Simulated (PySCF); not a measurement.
**C3H4: a look at the electrons**

For C3H4, the scripts below localise its valence orbitals, compute its lowest excited states and see where an electron leaves and enters.

Computed with PySCF 2.14.0. Level: levels as typed in each script, gas phase, geometry from GFN2-xTB.

**1. The starting structure**

SMILES `C=C=C`, 7 atoms, charge 0, spin multiplicity 1.

Bond lengths: C1–C2 1.293 Å, C1–H4 1.078 Å, C1–H5 1.078 Å, C2–C3 1.294 Å, C3–H6 1.078 Å, C3–H7 1.078 Å. Angles: C2–C1–H4 121.8°, C2–C1–H5 121.8°, H4–C1–H5 116.5°, C1–C2–C3 180.0°, C2–C3–H6 121.7°, C2–C3–H7 121.8°, H6–C3–H7 116.5°.

Coordinates:

```
C    -1.2935    0.0001   -0.0001
C     0.0000   -0.0003    0.0002
C     1.2935    0.0001   -0.0001
H    -1.8608    0.6481    0.6484
H    -1.8608   -0.6479   -0.6484
H     1.8608   -0.6485    0.6478
H     1.8608    0.6487   -0.6479
```

**2. Localised orbitals (HF/aug-cc-pvdz)**

input.py

```python
import numpy as np
from pyscf import gto, scf, dft, lo
from pyscf.data.elements import chemcore

def solve(mol, dm0=None, hcore=None):
    mf = scf.UHF(mol) if mol.spin else scf.RHF(mol)
    mf = mf.density_fit(auxbasis='def2-universal-jkfit')
    mf.conv_tol, mf.max_cycle = 1e-8, 80
    if hcore is not None:
        mf.get_hcore = lambda *args: hcore
    mf.kernel(dm0)
    if not mf.converged:
        mf = mf.newton().run(mf.mo_coeff, mf.mo_occ, max_cycle=30)
    assert mf.converged, 'SCF not converged'
    return mf

mol = gto.M(atom='''
C     -1.29347     0.00011    -0.00009
C     -0.00002    -0.00029     0.00018
C      1.29348     0.00010    -0.00009
H     -1.86083     0.64814     0.64839
H     -1.86083    -0.64794    -0.64842
H      1.86085    -0.64848     0.64783
H      1.86084     0.64872    -0.64786
''', basis='aug-cc-pvdz', charge=0, spin=0, verbose=4)
mf = solve(mol)
occ_all = mf.mo_coeff[:, mf.mo_occ > 0]
occ = occ_all[:, chemcore(mol):]
loc = lo.ibo.ibo(mol, occ, iaos=lo.iao.iao(mol, occ_all))
fock, s = mf.get_fock(), mf.get_ovlp()
ortho = lo.orth_ao(mol, 'meta_lowdin')
ortho = lo.vec_lowdin(lo.iao.iao(mol, occ_all), s)
labels = lo.iao.reference_mol(mol).ao_labels(fmt=None)
vir = lo.vvo.livvo(mol, occ_all, mf.mo_coeff[:, mf.mo_occ == 0])
both = np.hstack([loc, vir])
p = (ortho.T @ s @ both) ** 2
pop = np.array([p[[l[0] == a for l in labels]].sum(0) for a in range(mol.natm)])
spd = np.array([[p[[l[0] == a and l[2][-1] == k for l in labels]].sum(0) for k in 'spd'] for a in range(mol.natm)])
eps = np.einsum('pi,pq,qi->i', both, fock, both)
for i in np.argsort(eps):
    top = np.argsort(-pop[:, i])[:3]
    print('%3d %s %9.4f Eh ' % (i + 1, 'occ' if i < loc.shape[1] else 'vir', eps[i]), '  '.join('%s%d %.3f' % (mol.atom_symbol(a), a + 1, pop[a, i]) for a in top))
np.savez('result.npz', c=both, nocc=loc.shape[1], pop=pop, spd=spd, eps=eps, e=mf.e_tot)
```

Launch:

```sh
> OMP_NUM_THREADS=1 python input.py
```

The log of the run:

```text
[ENV] PYSCF_TMPDIR <dir>
[ENV] PYSCF_MAX_MEMORY 1375
[INPUT] verbose = 4
[INPUT] num. atoms = 7
[INPUT] num. electrons = 22
[INPUT] charge = 0
[INPUT] spin (= nelec alpha-beta = 2S) = 0
[INPUT] symmetry False subgroup None
[INPUT] Mole.unit = angstrom
[INPUT] Symbol           X                Y                Z      unit          X                Y                Z       unit  Magmom
[INPUT]  1 C     -1.293470000000   0.000110000000  -0.000090000000 AA   -2.444304050341   0.000207869874  -0.000170075351 Bohr   0.0
[INPUT]  2 C     -0.000020000000  -0.000290000000   0.000180000000 AA   -0.000037794522  -0.000548020576   0.000340150702 Bohr   0.0
[INPUT]  3 C      1.293480000000   0.000100000000  -0.000090000000 AA    2.444322947602   0.000188972612  -0.000170075351 Bohr   0.0
[INPUT]  4 H     -1.860830000000   0.648140000000   0.648390000000 AA   -3.516459064374   1.224807090376   1.225279521907 Bohr   0.0
[INPUT]  5 H     -1.860830000000  -0.647940000000  -0.648420000000 AA   -3.516459064374  -1.224429145151  -1.225336213690 Bohr   0.0
[INPUT]  6 H      1.860850000000  -0.648480000000   0.647830000000 AA    3.516496858897  -1.225449597258   1.224221275277 Bohr   0.0
[INPUT]  7 H      1.860840000000   0.648720000000  -0.647860000000 AA    3.516477961636   1.225903131528  -1.224277967061 Bohr   0.0

nuclear repulsion = 59.7035272177924
number of shells = 44
number of NR pGTOs = 149
number of NR cGTOs = 105
basis = aug-cc-pvdz
ecp = {}

******** <class 'pyscf.df.df_jk.DFRHF'> ********
method = DFRHF
initial guess = minao
damping factor = 0
level_shift factor = 0
DIIS = <class 'pyscf.scf.diis.CDIIS'>
diis_start_cycle = 1
diis_space = 8
diis_damp = 0
SCF conv_tol = 1e-08
SCF conv_tol_grad = None
SCF max_cycles = 80
direct_scf = False
Set gradient conv threshold to 0.0001
Initial guess from minao.
******** <class 'pyscf.df.df.DF'> ********
auxbasis = def2-universal-jkfit
init E= -116.417972984124
  HOMO = -0.263801856762381  LUMO = 0.0296696524559685  gap/eV = 7.98577
cycle= 1 E= -115.843674414806  delta_E= 0.574  |g|= 0.276  |ddm|= 4.69
  HOMO = -0.393910061329957  LUMO = 0.0364428031377804  gap/eV = 11.71050
cycle= 2 E= -115.873733022542  delta_E= -0.0301  |g|= 0.075  |ddm|= 0.638
  HOMO = -0.373061411837776  LUMO = 0.0375484321401274  gap/eV = 11.17326
cycle= 3 E= -115.876364666048  delta_E= -0.00263  |g|= 0.0197  |ddm|= 0.274
  HOMO = -0.381013588632805  LUMO = 0.0373492358988305  gap/eV = 11.38423
cycle= 4 E= -115.876521945745  delta_E= -0.000157  |g|= 0.00574  |ddm|= 0.0412
  HOMO = -0.380192050085162  LUMO = 0.0373621770098174  gap/eV = 11.36223
cycle= 5 E= -115.876538760529  delta_E= -1.68e-05  |g|= 0.00185  |ddm|= 0.0138
  HOMO = -0.380110387125621  LUMO = 0.0373642823648939  gap/eV = 11.36006
cycle= 6 E= -115.876541916955  delta_E= -3.16e-06  |g|= 0.000989  |ddm|= 0.00482
  HOMO = -0.380045649582999  LUMO = 0.0373615012917994  gap/eV = 11.35823
cycle= 7 E= -115.876542545119  delta_E= -6.28e-07  |g|= 0.00022  |ddm|= 0.00352
  HOMO = -0.380010647725663  LUMO = 0.0373616182290295  gap/eV = 11.35728
cycle= 8 E= -115.876542577798  delta_E= -3.27e-08  |g|= 3.49e-05  |ddm|= 0.000991
  HOMO = -0.380006443552995  LUMO = 0.0373617866710663  gap/eV = 11.35717
cycle= 9 E= -115.876542578442  delta_E= -6.45e-10  |g|= 2.26e-06  |ddm|= 0.000195
  HOMO = -0.380006384994532  LUMO = 0.0373618055881102  gap/eV = 11.35717
Extra cycle  E= -115.876542578445  delta_E= -2.07e-12  |g|= 7.05e-07  |ddm|= 1.6e-05
converged SCF energy = -115.876542578445
 Iterative localization: IB/P4/2x2, 9 iter; Final gradient 3.69e-09
 Iterative localization: IB/P4/2x2, 9 iter; Final gradient 9.82e-10
  4 occ   -0.9215 Eh  C2 0.520  C1 0.475  C3 0.001
  3 occ   -0.9214 Eh  C2 0.520  C3 0.475  C1 0.001
  6 occ   -0.6857 Eh  C3 0.578  H7 0.410  C2 0.009
  1 occ   -0.6856 Eh  C1 0.578  H5 0.410  C2 0.009
  5 occ   -0.6856 Eh  C1 0.578  H4 0.410  C2 0.009
  2 occ   -0.6856 Eh  C3 0.578  H6 0.410  C2 0.009
  7 occ   -0.3964 Eh  C1 0.542  C2 0.446  H6 0.005
  8 occ   -0.3964 Eh  C3 0.542  C2 0.446  H4 0.005
 13 vir    0.3034 Eh  C2 0.535  C3 0.442  C1 0.019
 14 vir    0.3035 Eh  C2 0.535  C1 0.442  C3 0.019
 12 vir    0.5913 Eh  H6 0.579  C3 0.413  C1 0.006
 10 vir    0.5913 Eh  H4 0.579  C1 0.413  C3 0.006
 16 vir    0.5914 Eh  H5 0.579  C1 0.413  C3 0.006
  9 vir    0.5914 Eh  H7 0.579  C3 0.413  C1 0.006
 15 vir    0.9745 Eh  C3 0.520  C2 0.477  C1 0.003
 11 vir    0.9746 Eh  C1 0.520  C2 0.477  C3 0.003
```

It took 1.1 s on 1 thread of Arm Neoverse V2, shared host; peak memory 0.17 GiB.

**3. What the saved matrices give**

Intrinsic bond orbitals (IBO), occupied:

- σ bond C2–C1 (C2 52 %, C1 48 %; −25.1 eV)
- σ bond C2–C3 (C2 52 %, C3 48 %; −25.1 eV)
- σ bond C3–H7 (C3 58 %, H7 41 %; −18.7 eV)
- σ bond C1–H5 (C1 58 %, H5 41 %; −18.7 eV)
- σ bond C1–H4 (C1 58 %, H4 41 %; −18.7 eV)
- σ bond C3–H6 (C3 58 %, H6 41 %; −18.7 eV)
- π bond C1–C2 (C1 54 %, C2 45 %; −10.8 eV)
- π bond C3–C2 (C3 54 %, C2 45 %; −10.8 eV)

**4. Excited states (M06-2X/def2-svpd)**

input.py

```python
import numpy as np
from pyscf import gto, scf, dft, tdscf
from pyscf.scf import atom_ks, atom_hf
from scipy.linalg import block_diag

def solve(mol, dm0=None, hcore=None):
    mf = (dft.UKS if mol.spin else dft.RKS)(mol, xc='m062x')
    mf.grids.level = 3
    mf = mf.density_fit(auxbasis='def2-universal-jkfit')
    mf.conv_tol, mf.max_cycle = 1e-8, 80
    if hcore is not None:
        mf.get_hcore = lambda *args: hcore
    mf.kernel(dm0)
    if not mf.converged:
        mf = mf.newton().run(mf.mo_coeff, mf.mo_occ, max_cycle=30)
    assert mf.converged, 'SCF not converged'
    return mf

mol = gto.M(atom='''
C     -1.29347     0.00011    -0.00009
C     -0.00002    -0.00029     0.00018
C      1.29348     0.00010    -0.00009
H     -1.86083     0.64814     0.64839
H     -1.86083    -0.64794    -0.64842
H      1.86085    -0.64848     0.64783
H      1.86084     0.64872    -0.64786
''', basis='def2-svpd', charge=0, spin=0, verbose=4)
mf = solve(mol)
td = mf.TDA()
td.nstates, td.singlet, td.conv_tol = 5, True, 1e-5
td.kernel()
td.analyze()
x, y = np.array([p[0] for p in td.xy]), np.array([p[1] + 0 * p[0] for p in td.xy])
f, mu = td.oscillator_strength(), td.transition_dipole()
nto = [td.get_nto(state=i + 1, verbose=4) for i in range(len(td.e))]
# spherically averaged free atoms, for the promolecule
atm = atom_ks.get_atm_nrks(mol, xc='m062x')
pro = block_diag(*[(atm[a[0]][2] * atm[a[0]][3]) @ atm[a[0]][2].T for a in mol._atom])
np.savez('result.npz', e=td.e, f=f, ok=td.converged, w=[n[0] for n in nto], nto=[n[1] for n in nto], x=x, y=y, c=mf.mo_coeff, occ=mf.mo_occ, eps=mf.mo_energy, pro=pro, mu=mu)
```

Launch:

```sh
> OMP_NUM_THREADS=1 python input.py
```

The log of the run:

```text
[ENV] PYSCF_TMPDIR <dir>
[ENV] PYSCF_MAX_MEMORY 1375
[INPUT] verbose = 4
[INPUT] num. atoms = 7
[INPUT] num. electrons = 22
[INPUT] charge = 0
[INPUT] spin (= nelec alpha-beta = 2S) = 0
[INPUT] symmetry False subgroup None
[INPUT] Mole.unit = angstrom
[INPUT] Symbol           X                Y                Z      unit          X                Y                Z       unit  Magmom
[INPUT]  1 C     -1.293470000000   0.000110000000  -0.000090000000 AA   -2.444304050341   0.000207869874  -0.000170075351 Bohr   0.0
[INPUT]  2 C     -0.000020000000  -0.000290000000   0.000180000000 AA   -0.000037794522  -0.000548020576   0.000340150702 Bohr   0.0
[INPUT]  3 C      1.293480000000   0.000100000000  -0.000090000000 AA    2.444322947602   0.000188972612  -0.000170075351 Bohr   0.0
[INPUT]  4 H     -1.860830000000   0.648140000000   0.648390000000 AA   -3.516459064374   1.224807090376   1.225279521907 Bohr   0.0
[INPUT]  5 H     -1.860830000000  -0.647940000000  -0.648420000000 AA   -3.516459064374  -1.224429145151  -1.225336213690 Bohr   0.0
[INPUT]  6 H      1.860850000000  -0.648480000000   0.647830000000 AA    3.516496858897  -1.225449597258   1.224221275277 Bohr   0.0
[INPUT]  7 H      1.860840000000   0.648720000000  -0.647860000000 AA    3.516477961636   1.225903131528  -1.224277967061 Bohr   0.0

nuclear repulsion = 59.7035272177924
number of shells = 40
number of NR pGTOs = 130
number of NR cGTOs = 92
basis = def2-svpd
ecp = {}

******** <class 'pyscf.df.df_jk.DFRKS'> ********
method = DFRKS
initial guess = minao
damping factor = 0
level_shift factor = 0
DIIS = <class 'pyscf.scf.diis.CDIIS'>
diis_start_cycle = 1
diis_space = 8
diis_damp = 0
SCF conv_tol = 1e-08
SCF conv_tol_grad = None
SCF max_cycles = 80
direct_scf = False
XC library pyscf.dft.libxc version 7.0.0
    S. Lehtola, C. Steigemann, M. J.T. Oliveira, and M. A.L. Marques.,  SoftwareX 7, 1–5 (2018)
XC functionals = m062x
    Y. Zhao and D. G. Truhlar.,  Theor. Chem. Acc. 120, 215 (2008)
    Y. Zhao and D. G. Truhlar.,  Theor. Chem. Acc. 120, 215 (2008)
radial grids:
    Treutler-Ahlrichs [JCP 102, 346 (1995); DOI:10.1063/1.469408] (M4) radial grids

becke partition: Becke, JCP 88, 2547 (1988); DOI:10.1063/1.454033
pruning grids: <function nwchem_prune at 0xfb6bc11d3060>
grids dens level: 3
symmetrized grids: False
atomic radii adjust function: <function treutler_atomic_radii_adjust at 0xfb6bc11d2fc0>
small_rho_cutoff = 0
Set gradient conv threshold to 0.0001
Initial guess from minao.
tot grids = 81592
******** <class 'pyscf.df.df.DF'> ********
auxbasis = def2-universal-jkfit
init E= -116.885775349274
  HOMO = -0.301931391890457  LUMO = -0.0308902770831282  gap/eV = 7.37540
cycle= 1 E= -116.497420434099  delta_E= 0.388  |g|= 0.199  |ddm|= 4.76
  HOMO = -0.308411256084122  LUMO = 0.0419275654499343  gap/eV = 9.53320
cycle= 2 E= -116.506802330912  delta_E= -0.00938  |g|= 0.106  |ddm|= 0.557
  HOMO = -0.333684826243174  LUMO = 0.0386329041965703  gap/eV = 10.13128
cycle= 3 E= -116.509728550478  delta_E= -0.00293  |g|= 0.0208  |ddm|= 0.18
  HOMO = -0.330138621827018  LUMO = 0.0392654629947677  gap/eV = 10.05200
cycle= 4 E= -116.509842647396  delta_E= -0.000114  |g|= 0.00772  |ddm|= 0.077
  HOMO = -0.329368136544751  LUMO = 0.0393384530769518  gap/eV = 10.03302
cycle= 5 E= -116.509856723976  delta_E= -1.41e-05  |g|= 0.00129  |ddm|= 0.0143
  HOMO = -0.329555611273615  LUMO = 0.0393163148715603  gap/eV = 10.03752
cycle= 6 E= -116.509857394705  delta_E= -6.71e-07  |g|= 0.000283  |ddm|= 0.00565
  HOMO = -0.329532819560209  LUMO = 0.0393167863579822  gap/eV = 10.03691
cycle= 7 E= -116.509857423013  delta_E= -2.83e-08  |g|= 6.1e-05  |ddm|= 0.000754
  HOMO = -0.329532734207618  LUMO = 0.0393166053762903  gap/eV = 10.03690
cycle= 8 E= -116.509857424221  delta_E= -1.21e-09  |g|= 6.69e-06  |ddm|= 0.000173
  HOMO = -0.329532354125616  LUMO = 0.0393165841985512  gap/eV = 10.03689
Extra cycle  E= -116.509857424222  delta_E= -3.41e-13  |g|= 6.49e-06  |ddm|= 2.07e-05
converged SCF energy = -116.509857424222

******** <class 'pyscf.tdscf.rks.TDA'> for <class 'pyscf.df.df_jk.DFRKS'> ********
nstates = 5 singlet
deg_eia_thresh = 1.000e-03
wfnsym = None
conv_tol = 1e-05
eigh lindep = 1e-12
eigh level_shift = 0
eigh max_cycle = 100

Excitation energies (eV)
[5.92459944 6.40933447 7.37746368 7.37845302 7.94001766]

** Singlet excitation energies and oscillator strengths **
Excited State   1:      5.92460 eV    209.27 nm  f=0.0000
      10 -> 13       -0.49498
      11 -> 14        0.49496
Excited State   2:      6.40933 eV    193.44 nm  f=0.0000
      10 -> 13        0.14729
      10 -> 14        0.47424
      11 -> 13       -0.47490
      11 -> 14        0.14718
Excited State   3:      7.37746 eV    168.06 nm  f=0.0289
      11 -> 12        0.68858
Excited State   4:      7.37845 eV    168.04 nm  f=0.0289
      10 -> 12       -0.68856
Excited State   5:      7.94002 eV    156.15 nm  f=0.0000
      10 -> 14        0.48233
      11 -> 13        0.48176

** Transition electric dipole moments (AU) **
state          X           Y           Z        Dip. S.      Osc.
  1         0.0000      0.0001      0.0001      0.0000      0.0000
  2         0.0000      0.0003      0.0002      0.0000      0.0000
  3        -0.0002      0.3935      0.0715      0.1599      0.0289
  4        -0.0007      0.0715     -0.3937      0.1601      0.0289
  5        -0.0008      0.0000      0.0002      0.0000      0.0000

** Transition velocity dipole moments (imaginary part, AU) **
state          X           Y           Z        Dip. S.      Osc.
  1        -0.0000      0.0000      0.0000      0.0000      0.0000
  2         0.0000      0.0001      0.0000      0.0000      0.0000
  3        -0.0000      0.1149      0.0209      0.0136      0.0335
  4        -0.0000      0.0209     -0.1150      0.0137      0.0336
  5        -0.0001      0.0002     -0.0001      0.0000      0.0000

** Transition magnetic dipole moments (imaginary part, AU) **
state          X           Y           Z
  1        -1.1083      0.0001     -0.0001
  2         0.0001      0.0006     -0.0003
  3         0.0004      0.7502     -0.1356
  4        -0.0004      0.1356      0.7500
  5        -0.0000      0.0007      0.0004
State 1: 5.9246 eV  NTO largest component 0.49984120313032115
    occ-NTO: 0.776101 (MO #10) + 0.629501 (MO #11)
    vir-NTO: 0.807870 (MO #13) + -0.576876 (MO #14)
State 2: 6.40933 eV  NTO largest component 0.5000191363642179
    occ-NTO: 0.974841 (MO #11)
    vir-NTO: 0.991546 (MO #13)
State 3: 7.37746 eV  NTO largest component 0.9776025044325353
    occ-NTO: 0.999931 (MO #11)
    vir-NTO: 0.984900 (MO #12)
State 4: 7.37845 eV  NTO largest component 0.9775345761187201
    occ-NTO: 0.999931 (MO #10)
    vir-NTO: 0.984904 (MO #12)
State 5: 7.94002 eV  NTO largest component 0.48942892527204207
    occ-NTO: 0.917951 (MO #10) + 0.346033 (MO #11)
    vir-NTO: 0.952018 (MO #14)
Spherically averaged atomic KS for {'C', 'H'}

******** <class 'pyscf.scf.atom_ks.AtomSphAverageRKS'> ********
method = AtomSphAverageRKS
initial guess = vsap
damping factor = 0
level_shift factor = 0
diis_start_cycle = 1
diis_space = 12
SCF conv_tol = 1e-09
SCF conv_tol_grad = None
SCF max_cycles = 50
direct_scf = True
direct_scf_tol = 1e-13
XC library pyscf.dft.libxc version 7.0.0
    S. Lehtola, C. Steigemann, M. J.T. Oliveira, and M. A.L. Marques.,  SoftwareX 7, 1–5 (2018)
XC functionals = m062x
    Y. Zhao and D. G. Truhlar.,  Theor. Chem. Acc. 120, 215 (2008)
    Y. Zhao and D. G. Truhlar.,  Theor. Chem. Acc. 120, 215 (2008)
radial grids:
    Treutler-Ahlrichs [JCP 102, 346 (1995); DOI:10.1063/1.469408] (M4) radial grids

becke partition: Becke, JCP 88, 2547 (1988); DOI:10.1063/1.454033
pruning grids: <function nwchem_prune at 0xfb6bc11d3060>
grids dens level: 3
symmetrized grids: False
atomic radii adjust function: <function treutler_atomic_radii_adjust at 0xfb6bc11d2fc0>
User specified grid scheme (100, 434)
small_rho_cutoff = 0
Set gradient conv threshold to 3.16228e-05
tot grids = 24752
init E= 22.1105338106673
cycle= 1 E= 22.093002590532  delta_E= -0.0175  |g|=    0  |ddm|= 0.465
cycle= 2 E= 22.0893408149061  delta_E= -0.00366  |g|=    0  |ddm|= 0.238
cycle= 3 E= 22.0882430342441  delta_E= -0.0011  |g|=    0  |ddm|= 0.12
cycle= 4 E= 22.088021781006  delta_E= -0.000221  |g|=    0  |ddm|= 0.0584
cycle= 5 E= 22.0879484557158  delta_E= -7.33e-05  |g|=    0  |ddm|= 0.0295
cycle= 6 E= 22.0879365988196  delta_E= -1.19e-05  |g|=    0  |ddm|= 0.0136
cycle= 7 E= 22.0879326413181  delta_E= -3.96e-06  |g|=    0  |ddm|= 0.00682
cycle= 8 E= 22.0879320101433  delta_E= -6.31e-07  |g|=    0  |ddm|= 0.00314
cycle= 9 E= 22.0879317992258  delta_E= -2.11e-07  |g|=    0  |ddm|= 0.00157
cycle= 10 E= 22.0879317656619  delta_E= -3.36e-08  |g|=    0  |ddm|= 0.000725
cycle= 11 E= 22.0879317544431  delta_E= -1.12e-08  |g|=    0  |ddm|= 0.000363
cycle= 12 E= 22.0879317526586  delta_E= -1.78e-09  |g|=    0  |ddm|= 0.000167
cycle= 13 E= 22.0879317519456  delta_E= -7.13e-10  |g|=    0  |ddm|= 4.96e-05
Extra cycle  E= 22.0879317519333  delta_E= -1.22e-11  |g|=    0  |ddm|= 1.38e-05
Atomic HF for atom  C  converged. SCF energy = 22.0879317519333

******** <class 'pyscf.scf.atom_ks.AtomSphAverageRKS'> ********
method = AtomSphAverageRKS
initial guess = vsap
damping factor = 0
level_shift factor = 0
diis_start_cycle = 1
diis_space = 12
SCF conv_tol = 1e-09
SCF conv_tol_grad = None
SCF max_cycles = 50
direct_scf = True
direct_scf_tol = 1e-13
XC library pyscf.dft.libxc version 7.0.0
    S. Lehtola, C. Steigemann, M. J.T. Oliveira, and M. A.L. Marques.,  SoftwareX 7, 1–5 (2018)
XC functionals = m062x
    Y. Zhao and D. G. Truhlar.,  Theor. Chem. Acc. 120, 215 (2008)
    Y. Zhao and D. G. Truhlar.,  Theor. Chem. Acc. 120, 215 (2008)
radial grids:
    Treutler-Ahlrichs [JCP 102, 346 (1995); DOI:10.1063/1.469408] (M4) radial grids

becke partition: Becke, JCP 88, 2547 (1988); DOI:10.1063/1.454033
pruning grids: <function nwchem_prune at 0xfb6bc11d3060>
grids dens level: 3
symmetrized grids: False
atomic radii adjust function: <function treutler_atomic_radii_adjust at 0xfb6bc11d2fc0>
User specified grid scheme (100, 434)
small_rho_cutoff = 0
Set gradient conv threshold to 3.16228e-05
tot grids = 26240
init E= 59.2957514383422
cycle= 1 E= 59.290015073016  delta_E= -0.00574  |g|=    0  |ddm|= 0.192
cycle= 2 E= 59.2899260574341  delta_E= -8.9e-05  |g|=    0  |ddm|= 0.0225
cycle= 3 E= 59.2899255480708  delta_E= -5.09e-07  |g|=    0  |ddm|= 0.00171
cycle= 4 E= 59.2899255447667  delta_E= -3.3e-09  |g|=    0  |ddm|= 0.000138
cycle= 5 E= 59.2899255447498  delta_E= -1.69e-11  |g|=    0  |ddm|= 5.53e-06
Extra cycle  E= 59.2899255447453  delta_E= -4.47e-12  |g|=    0  |ddm|= 5.07e-06
Atomic HF for atom  H  converged. SCF energy = 59.2899255447453
```

It took 3.7 min on 1 thread of Arm Neoverse V2, shared host; peak memory 0.63 GiB.

The free atoms at the end serve only for the promolecule density; their printed energies are not used.

**5. What the saved matrices give**

TDA singlet states:

| state | energy (eV) | f | leading pair's weight |
| --- | --- | --- | --- |
| S1 | 5.92 | 0.000 | 0.50 |
| S2 | 6.41 | 0.000 | 0.50 |
| S3 | 7.38 | 0.029 | 0.98 |
| S4 | 7.38 | 0.029 | 0.98 |
| S5 | 7.94 | 0.000 | 0.49 |

(Continued in part 2 of 2.)
